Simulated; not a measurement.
# B2H2 (triplet): one geometry, many settings at scale of all distances = 1.000

What do other methods and options give for B2H2 (triplet) at this geometry, and how long do they take?

The runs use an electronic-structure code, Gaussian basis; the settings change from run to run.

11 further runs of the same task are left out: 2 for a mislabelled method, 5 that didn't finish, 4 set aside as unsound or not needed.

**1. What is computed**

The geometry derives from a PBE0/def2-TZVP stationary point (not a proven minimum). All distances are scaled together.

4 atoms, charge 0, spin multiplicity 3.

Atoms are counted from 1 here; the program's logs count them from 0.

Bond lengths: B1–B2 1.585 Å, B1–H3 1.197 Å, B1–H4 1.197 Å. Angles: B2–B1–H3 118.9°, B2–B1–H4 118.9°, H3–B1–H4 122.2°.

**2. BCCD/6-31G**

Input file in.yaml:

```yaml
crystal:
  periodic: [false, false, false]
  atoms:
    - {symbol: B, position_ang: [0.000000, 0.000000, 0.675628]}
    - {symbol: B, position_ang: [0.000000, 0.000000, -0.909454]}
    - {symbol: H, position_ang: [0.000000, 1.047868, 1.253990]}
    - {symbol: H, position_ang: [0.000000, -1.047868, 1.253990]}
basis:
  gaussian: {orbitals: 6-31G}
magnetization: {spin_polarized: true, initial_magnetization: 2}
hamiltonian: {xc: {name: r2SCAN}}
correlation: {method: bccd, electrons: outside_noble_gas}
```

Launch:

```
> dft run in.yaml --threads 1 --pin off --events-out ev --progress --plain --max-ram 2393MiB
```

The log of the run:

```text
Functional definition: r2SCAN
  name "r2SCAN"
  cite "Furness, Kaplan, Ning, Perdew & Sun, J. Phys. Chem. Lett. 11, 8208 (2020) doi:10.1021/acs.jpclett.0c02405"
  cite "Furness, Kaplan, Ning, Perdew & Sun, J. Phys. Chem. Lett. 11, 9248 (2020) doi:10.1021/acs.jpclett.0c03077"
  parent r2scan
  parameter k0 = 0.174
  parameter k1 = 0.065
  parameter a1 = 4.9479
  exchange = r2scan_x(k0 = k0, k1 = k1, a1 = a1)
  correlation = r2scan_c
316 factors; integrals over basis functions are off by at most 2.6e-4 eV
mean field evaluation 1: about -1376.9124 eV, gradient 1.6e1 eV
mean field evaluation 2: about -1376.8983 eV, gradient 1.6e1 eV
mean field evaluation 4: about -1378.8724 eV, gradient 2.9e0 eV
mean field evaluation 8: about -1378.9552 eV, gradient 1.9e-2 eV
mean field evaluation 16: about -1378.9552 eV, gradient 4.8e-6 eV
mean field -1378.95516555 eV, -50.6756676447 hartree, gradient 4.8e-6 eV, S^2 2.004051; 1 other end points of the search recorded, 0 dependent functions left out
2 core orbitals not correlated: weight in the atoms' cores, before any rotation towards them, 1.000 or more for the frozen orbitals, at most 0.000 for the correlated occupied ones
reference -1370.38599049 eV, -50.3607562694 hartree; 5, 3 occupied and 15, 17 virtual orbitals, 316 factors
second order -2.26625299 eV of doubles, -0.14022080 eV of singles
cycle   1  -2.77573535 eV  change   -3.7e-1 eV  update   5.6e-2
cycle   2  -2.92877739 eV  change   -1.5e-1 eV  update   2.2e-2
cycle   3  -2.96720015 eV  change   -3.8e-2 eV  update   9.4e-3
cycle   4  -2.97171257 eV  change   -4.5e-3 eV  update   4.2e-3
cycle   5  -2.97298546 eV  change   -1.3e-3 eV  update   1.9e-3
cycle   6  -2.97376622 eV  change   -7.8e-4 eV  update   8.0e-4
cycle   7  -2.97409873 eV  change   -3.3e-4 eV  update   3.0e-4
cycle   8  -2.97417877 eV  change   -8.0e-5 eV  update   9.4e-5
cycle   9  -2.97419241 eV  change   -1.4e-5 eV  update   3.5e-5
cycle  10  -2.97419864 eV  change   -6.2e-6 eV  update   1.3e-5
cycle  11  -2.97420041 eV  change   -1.8e-6 eV  update   5.0e-6
Total energy: -1373.36019090 eV, -50.4700561184 hartree
```

It took 1.4 s on 1 thread of Arm Neoverse V2, shared host.

From the report: ⟨S²⟩ of the determinant 2.004 (pure triplet: 2.00); correlation -2.9742 eV; largest double amplitude 0.07.

**3. MRCISD+Q(relaxed)(6,4)/STO-3G**

Input file in.yaml:

```yaml
crystal:
  periodic: [false, false, false]
  atoms:
    - {symbol: B, position_ang: [0.000000, 0.000000, 0.675628]}
    - {symbol: B, position_ang: [0.000000, 0.000000, -0.909454]}
    - {symbol: H, position_ang: [0.000000, 1.047868, 1.253990]}
    - {symbol: H, position_ang: [0.000000, -1.047868, 1.253990]}
basis:
  gaussian: {orbitals: STO-3G}
magnetization: {spin_polarized: false, initial_magnetization: 2}
correlation: {method: fic_mrcisd_q_relaxed, electrons: outside_noble_gas, active_space: {window: {electrons: 6, orbitals: 4}}}
scf: {lower_state_search: off}
```

The command is unchanged.

The log of the run:

```text
Functional definition: HF
  name "HF"
  cite "Fock, Z. Phys. 61, 126 (1930) doi:10.1007/BF01340294"
  parent pbe
  exchange = exact_x
  correlation = 0
these checks for a lower state are left out or cut short: stability, starts, cluster_reference, orbital_swaps, neighbouring_geometries, increment
152 factors; integrals over basis functions are off by at most 2.4e-4 eV
mean field evaluation 1: about -1351.3137 eV, gradient 1.1e1 eV
mean field evaluation 2: about -1351.3260 eV, gradient 1.1e1 eV
mean field evaluation 4: about -1352.8583 eV, gradient 2.0e0 eV
mean field evaluation 8: about -1353.0468 eV, gradient 3.0e-4 eV
mean field -1353.04505397 eV, -49.7234886064 hartree, gradient 2.3e-6 eV, S^2 2.000000; 0 other end points of the search recorded, 0 dependent functions left out
reference -1353.04505397 eV, -49.7234886064 hartree; 7, 5 occupied and 5, 7 virtual orbitals, 152 factors
state -1353.04505397 eV, -49.7234886064 hartree
contracted CI cycle   1: correlation 0.00000000 eV, 0.0000000000 hartree, residual 8.97e0 eV
contracted CI cycle   2: correlation -1.83540662 eV, -0.0674499492 hartree, residual 1.81e0 eV
contracted CI cycle   3: correlation -1.95078743 eV, -0.0716901159 hartree, residual 7.59e-1 eV
contracted CI cycle   4: correlation -1.97054186 eV, -0.0724160777 hartree, residual 4.11e-1 eV
contracted CI cycle   5: correlation -1.97589672 eV, -0.0726128653 hartree, residual 1.30e-1 eV
contracted CI cycle   6: correlation -1.97636616 eV, -0.0726301166 hartree, residual 3.90e-2 eV
contracted CI cycle   7: correlation -1.97640651 eV, -0.0726315997 hartree, residual 1.48e-2 eV
contracted CI cycle   8: correlation -1.97641305 eV, -0.0726318397 hartree, residual 5.07e-3 eV
contracted CI cycle   9: correlation -1.97641382 eV, -0.0726318683 hartree, residual 1.89e-3 eV
contracted CI cycle  10: correlation -1.97641392 eV, -0.0726318719 hartree, residual 7.10e-4 eV
state -1353.04505397 eV, -49.7234886064 hartree; corrected -1355.15302384 eV, -49.8009550704 hartree
WARN: 2 active orbitals are nearly empty or full. The corrections depend on them more than the energy does, and are more stable in an active space without them
Total energy: -1355.15302384 eV, -49.8009550704 hartree
Checks for a lower state left out: stability, starts, cluster_reference, orbital_swaps, neighbouring_geometries, increment
```

Run time: 0.3 s. Hardware: 1 thread of Arm Neoverse V2, shared host.

From the report: 4 determinants; active occupations 2.00, 2.00, 1.00, 1.00. The report marks this result as in doubt.

**4. MP2 on ROHF/6-31++G****

Input file in.yaml:

```yaml
crystal:
  periodic: [false, false, false]
  atoms:
    - {symbol: B, position_ang: [0.000000, 0.000000, 0.675628]}
    - {symbol: B, position_ang: [0.000000, 0.000000, -0.909454]}
    - {symbol: H, position_ang: [0.000000, 1.047868, 1.253990]}
    - {symbol: H, position_ang: [0.000000, -1.047868, 1.253990]}
basis:
  gaussian: {orbitals: "6-31++G**"}
magnetization: {spin_polarized: false, initial_magnetization: 2}
hamiltonian: {pseudopotentials: {relativity: scalar}}
correlation: {method: mp2, electrons: outside_noble_gas}
output: {forces: true}
```

The command is unchanged.

The log of the run:

```text
Functional definition: HF
  name "HF"
  cite "Fock, Z. Phys. 61, 126 (1930) doi:10.1007/BF01340294"
  parent pbe
  exchange = exact_x
  correlation = 0
446 factors; integrals over basis functions are off by at most 1.6e-3 eV
mean field evaluation 1: about -1369.5586 eV, gradient 1.4e1 eV
mean field evaluation 2: about -1369.5652 eV, gradient 1.4e1 eV
mean field evaluation 4: about -1371.2437 eV, gradient 2.6e0 eV
mean field evaluation 8: about -1371.4943 eV, gradient 2.0e-1 eV
mean field evaluation 16: about -1370.7187 eV, gradient 3.1e0 eV
mean field -1371.49495192 eV, -50.4015098504 hartree, gradient 4.4e-6 eV, S^2 2.000000; 2 other end points of the search recorded, 0 dependent functions left out
mean field evaluation 32: about -1370.6973 eV, gradient 4.1e0 eV
2 core orbitals not correlated: weight in the atoms' cores, before any rotation towards them, 1.000 or more for the frozen orbitals, at most 0.000 for the correlated occupied ones
reference -1371.49495192 eV, -50.4015098504 hartree; 5, 3 occupied and 43, 45 virtual orbitals, 446 factors
second order -3.36797933 eV of doubles, -0.02712525 eV of singles
the calculation of the forces begins
Total energy: -1374.89005649 eV, -50.5262776422 hartree
Relativity: scalar
Atom 0 at     0.000000     0.000000     0.675628 Å, force    -0.000000    -0.000000     0.490556 eV/Å
Atom 1 at     0.000000     0.000000    -0.909454 Å, force    -0.000000     0.000000    -0.327279 eV/Å
Atom 2 at     0.000000     1.047868     1.253990 Å, force     0.000000    -0.203030    -0.081639 eV/Å
Atom 3 at     0.000000    -1.047868     1.253990 Å, force     0.000000     0.203030    -0.081639 eV/Å
Dipole moment:    -0.000000     0.000000    -0.149301 e Å
```

Run time: 0.45 s. Hardware: 1 thread of Arm Neoverse V2, shared host.

**5. BCCD(T)/6-31G**

Input file in.yaml:

```yaml
crystal:
  periodic: [false, false, false]
  atoms:
    - {symbol: B, position_ang: [0.000000, 0.000000, 0.675628]}
    - {symbol: B, position_ang: [0.000000, 0.000000, -0.909454]}
    - {symbol: H, position_ang: [0.000000, 1.047868, 1.253990]}
    - {symbol: H, position_ang: [0.000000, -1.047868, 1.253990]}
basis:
  gaussian: {orbitals: 6-31G}
magnetization: {spin_polarized: true, initial_magnetization: 2}
hamiltonian: {xc: {name: r2SCAN}}
correlation: {method: bccd_t, electrons: all}
```

Same command.

The log of the run:

```text
Functional definition: r2SCAN
  name "r2SCAN"
  cite "Furness, Kaplan, Ning, Perdew & Sun, J. Phys. Chem. Lett. 11, 8208 (2020) doi:10.1021/acs.jpclett.0c02405"
  cite "Furness, Kaplan, Ning, Perdew & Sun, J. Phys. Chem. Lett. 11, 9248 (2020) doi:10.1021/acs.jpclett.0c03077"
  parent r2scan
  parameter k0 = 0.174
  parameter k1 = 0.065
  parameter a1 = 4.9479
  exchange = r2scan_x(k0 = k0, k1 = k1, a1 = a1)
  correlation = r2scan_c
316 factors; integrals over basis functions are off by at most 2.6e-4 eV
mean field evaluation 1: about -1376.9124 eV, gradient 1.6e1 eV
mean field evaluation 2: about -1376.8983 eV, gradient 1.6e1 eV
mean field evaluation 4: about -1378.8724 eV, gradient 2.9e0 eV
mean field evaluation 8: about -1378.9552 eV, gradient 1.9e-2 eV
mean field evaluation 16: about -1378.9552 eV, gradient 4.8e-6 eV
mean field -1378.95516555 eV, -50.6756676447 hartree, gradient 4.8e-6 eV, S^2 2.004051; 1 other end points of the search recorded, 0 dependent functions left out
reference -1370.38599049 eV, -50.3607562694 hartree; 7, 5 occupied and 15, 17 virtual orbitals, 316 factors
second order -2.33528910 eV of doubles, -0.16365259 eV of singles
cycle   1  -2.86398322 eV  change   -3.7e-1 eV  update   5.6e-2
cycle   2  -3.01541473 eV  change   -1.5e-1 eV  update   2.2e-2
cycle   3  -3.05366991 eV  change   -3.8e-2 eV  update   9.4e-3
cycle   4  -3.05804188 eV  change   -4.4e-3 eV  update   4.2e-3
cycle   5  -3.05937133 eV  change   -1.3e-3 eV  update   1.9e-3
cycle   6  -3.06012977 eV  change   -7.6e-4 eV  update   8.0e-4
cycle   7  -3.06045061 eV  change   -3.2e-4 eV  update   3.0e-4
cycle   8  -3.06053310 eV  change   -8.2e-5 eV  update   9.4e-5
cycle   9  -3.06054453 eV  change   -1.1e-5 eV  update   3.5e-5
cycle  10  -3.06055076 eV  change   -6.2e-6 eV  update   1.3e-5
perturbative correction -0.07624007 eV, -0.0028017709 hartree
Total energy: -1373.52278132 eV, -50.4760312064 hartree
```

Run time: 1.4 s. Hardware: 1 thread of Arm Neoverse V2, shared host.

From the report: ⟨S²⟩ of the determinant 2.004 (pure triplet: 2.00); correlation -3.1368 eV; largest double amplitude 0.07.

**6. CASSCF(2,6)/6-31G**

in.yaml: that of step 5 with these lines changed.

```diff
@@ -9,4 +9,5 @@
   gaussian: {orbitals: 6-31G}
-magnetization: {spin_polarized: true, initial_magnetization: 2}
-hamiltonian: {xc: {name: r2SCAN}}
-correlation: {method: bccd_t, electrons: all}
+magnetization: {spin_polarized: false, initial_magnetization: 2}
+correlation: {active_space: {window: {electrons: 2, orbitals: 6}}}
+scf: {lower_state_search: light}
+output: {forces: true}
```

The command is unchanged.

The log of the run:

```text
Functional definition: HF
  name "HF"
  cite "Fock, Z. Phys. 61, 126 (1930) doi:10.1007/BF01340294"
  parent pbe
  exchange = exact_x
  correlation = 0
316 factors; integrals over basis functions are off by at most 2.6e-4 eV
mean field evaluation 1: about -1369.0562 eV, gradient 1.1e1 eV
mean field evaluation 2: about -1369.0576 eV, gradient 1.1e1 eV
mean field evaluation 4: about -1370.4682 eV, gradient 2.2e0 eV
mean field evaluation 8: about -1370.6591 eV, gradient 1.6e-1 eV
mean field evaluation 16: about -1369.8753 eV, gradient 2.7e0 eV
mean field -1370.65934552 eV, -50.3708018815 hartree, gradient 2.8e-6 eV, S^2 2.000000; 2 other end points of the search recorded, 0 dependent functions left out
reference -1370.65934552 eV, -50.3708018815 hartree; 7, 5 occupied and 15, 17 virtual orbitals, 316 factors
state -1370.76185728 eV, -50.3745691191 hartree
the calculation of the forces begins
Total energy: -1370.76185728 eV, -50.3745691191 hartree
Atom 0 at     0.000000     0.000000     0.675628 Å, force    -0.000000     0.000000     0.682860 eV/Å
Atom 1 at     0.000000     0.000000    -0.909454 Å, force     0.000000    -0.000000    -0.744971 eV/Å
Atom 2 at     0.000000     1.047868     1.253990 Å, force    -0.000000    -0.251554     0.031056 eV/Å
Atom 3 at     0.000000    -1.047868     1.253990 Å, force     0.000000     0.251554     0.031056 eV/Å
Dipole moment:     0.000000     0.000000    -0.146184 e Å
```

It took 0.45 s on 1 thread of Arm Neoverse V2, shared host.

From the report: 36 determinants; active occupations 1.00, 1.00, 0.00, 0.00, 0.00, 0.00.

**7. CCSDT/6-31G***

Input file in.yaml:

```yaml
crystal:
  periodic: [false, false, false]
  atoms:
    - {symbol: B, position_ang: [0.000000, 0.000000, 0.675628]}
    - {symbol: B, position_ang: [0.000000, 0.000000, -0.909454]}
    - {symbol: H, position_ang: [0.000000, 1.047868, 1.253990]}
    - {symbol: H, position_ang: [0.000000, -1.047868, 1.253990]}
basis:
  gaussian: {orbitals: "6-31G*"}
magnetization: {spin_polarized: true, initial_magnetization: 2}
hamiltonian: {xc: {name: r2SCAN}}
correlation: {method: ccsdt, electrons: outside_noble_gas}
output: {forces: true}
```

Same command.

The log of the run:

```text
Functional definition: r2SCAN
  name "r2SCAN"
  cite "Furness, Kaplan, Ning, Perdew & Sun, J. Phys. Chem. Lett. 11, 8208 (2020) doi:10.1021/acs.jpclett.0c02405"
  cite "Furness, Kaplan, Ning, Perdew & Sun, J. Phys. Chem. Lett. 11, 9248 (2020) doi:10.1021/acs.jpclett.0c03077"
  parent r2scan
  parameter k0 = 0.174
  parameter k1 = 0.065
  parameter a1 = 4.9479
  exchange = r2scan_x(k0 = k0, k1 = k1, a1 = a1)
  correlation = r2scan_c
613 factors; integrals over basis functions are off by at most 2.3e-7 eV
mean field evaluation 1: about -1376.9522 eV, gradient 1.7e1 eV
mean field evaluation 2: about -1376.9481 eV, gradient 1.7e1 eV
mean field evaluation 4: about -1379.0630 eV, gradient 3.2e0 eV
mean field evaluation 8: about -1379.1589 eV, gradient 3.5e-2 eV
mean field evaluation 16: about -1379.1590 eV, gradient 1.0e-5 eV
mean field -1379.15897153 eV, -50.6831573761 hartree, gradient 1.7e-6 eV, S^2 2.004422; 1 other end points of the search recorded, 0 dependent functions left out
2 core orbitals not correlated: weight in the atoms' cores, before any rotation towards them, 1.000 or more for the frozen orbitals, at most 0.000 for the correlated occupied ones
reference -1370.71953364 eV, -50.3730137542 hartree; 5, 3 occupied and 27, 29 virtual orbitals, 613 factors
second order -3.32187285 eV of doubles, -0.16698002 eV of singles
cycle   1  -3.88049902 eV  change   -3.9e-1 eV  update   6.5e-2
cycle   2  -4.11217701 eV  change   -2.3e-1 eV  update   3.2e-2
cycle   3  -4.23903772 eV  change   -1.3e-1 eV  update   1.7e-2
cycle   4  -4.24062575 eV  change   -1.6e-3 eV  update   7.7e-3
cycle   5  -4.24613526 eV  change   -5.5e-3 eV  update   4.8e-3
cycle   6  -4.24875350 eV  change   -2.6e-3 eV  update   1.9e-3
cycle   7  -4.24902471 eV  change   -2.7e-4 eV  update   8.4e-4
cycle   8  -4.24934437 eV  change   -3.2e-4 eV  update   3.3e-4
cycle   9  -4.24945057 eV  change   -1.1e-4 eV  update   1.3e-4
cycle  10  -4.24936681 eV  change    8.4e-5 eV  update   6.5e-5
cycle  11  -4.24936710 eV  change   -2.9e-7 eV  update   3.7e-5
cycle  12  -4.24937548 eV  change   -8.4e-6 eV  update   1.8e-5
cycle  13  -4.24939352 eV  change   -1.8e-5 eV  update   9.3e-6
cycle  14  -4.24939541 eV  change   -1.9e-6 eV  update   4.4e-6
cycle  15  -4.24939337 eV  change    2.0e-6 eV  update   2.0e-6
cycle  16  -4.24939243 eV  change    9.4e-7 eV  update   9.3e-7
cycle  17  -4.24939227 eV  change    1.6e-7 eV  update   4.6e-7
the calculation of the forces begins
mean field evaluation 32: about -1379.1623 eV, gradient 2.4e-2 eV
Total energy: -1374.96892591 eV, -50.5291760399 hartree
Atom 0 at     0.000000     0.000000     0.675628 Å, force    -0.000000    -0.000000     0.395041 eV/Å
Atom 1 at     0.000000     0.000000    -0.909454 Å, force     0.000000    -0.000000    -0.494128 eV/Å
Atom 2 at     0.000000     1.047868     1.253990 Å, force    -0.000000     0.066688     0.049544 eV/Å
Atom 3 at     0.000000    -1.047868     1.253990 Å, force     0.000000    -0.066688     0.049544 eV/Å
Dipole moment:     0.000000    -0.000000    -0.118679 e Å
```

It took 23 s on 1 thread of Arm Neoverse V2, shared host; peak memory 0.39 GiB.

From the report: ⟨S²⟩ of the determinant 2.004 (pure triplet: 2.00); correlation -4.2494 eV; T1 0.017; largest double amplitude 0.08. The orbitals are Kohn-Sham ones, so correlation energy and T1 don't compare with those on Hartree-Fock orbitals.

**8. All runs side by side**

Where basis and cores are those of an earlier FCI/6-31G run (-1373.4858 eV), and the state is the same kind, the miss against it is given. † marks a result that the program doubts.

```csv
level,correlated,functions,energy (eV),from FCI (meV),time
BCCD/6-31G (on r2SCAN orbitals),outside noble gas,22,-1373.3602,125.6,1.4 s
"MRCISD+Q(relaxed)(6,4)/STO-3G †",outside noble gas,12,-1355.1530,,0.3 s
MP2 on ROHF/6-31++G** (relativity set),outside noble gas,50,-1374.8901,,0.45 s
BCCD(T)/6-31G (on r2SCAN orbitals),all,22,-1373.5228,,1.4 s
"CASSCF(2,6)/6-31G",,22,-1370.7619,2723.9,0.45 s
CCSDT/6-31G* (on r2SCAN orbitals),outside noble gas,34,-1374.9689,,23 s
```

**9. What came out**

| quantity | value |
| --- | --- |
| runs | 6 |
| quickest | MRCISD+Q(relaxed)(6,4)/STO-3G †, 0.3 s |
| slowest | CCSDT/6-31G* (on r2SCAN orbitals), 23 s |

In words: Total energies in different bases, with other cores or another treatment of relativity can't be set against each other. CCSDT/6-31G* (on r2SCAN orbitals) took 75 times as long as MRCISD+Q(relaxed)(6,4)/STO-3G †; the jobs differ in more than the method. Hartree-Fock, CASSCF and CASCI lack dynamic correlation by design. Cores frozen from Kohn-Sham orbitals shift the total energy.
